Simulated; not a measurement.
With r²SCAN in a plane-wave PAW code, GeS in the orthorhombic phase (Pnma; Ge on 4c, S on 4c) relaxes to a = 10.835 Å, b = 3.590 Å, c = 4.548 Å. Ge has 3 nearest neighbours from 2.42 Å (trigonal pyramidal); S has 3 nearest neighbours from 2.42 Å (trigonal pyramidal). Its formation energy from the elements is -259 meV/atom, with no fitted shifts.

The Kohn–Sham gap is 1.36 eV (direct). The valence maximum lies at Γ and the conduction minimum at Γ.

Measured, for comparison: gap (eV) 1.65 [room temperature; as given in M. J. van Setten, M. Giantomassi, X. Gonze et al., Physical review. B. (2017), arXiv:1709.07349] against 1.36 (no spin–orbit coupling). The calculation is for a static lattice.

Symmetry was held in the r²SCAN relaxation. A crystal of weakly bound layers computed without a dispersion correction: the cell and the soft elastic constants depend strongly on that. The references are the lowest solids computed at this level, not always the standard phases. Spin–orbit coupling is left out wherever it is not named.

Potentials: the later of the program's two PAW sets.
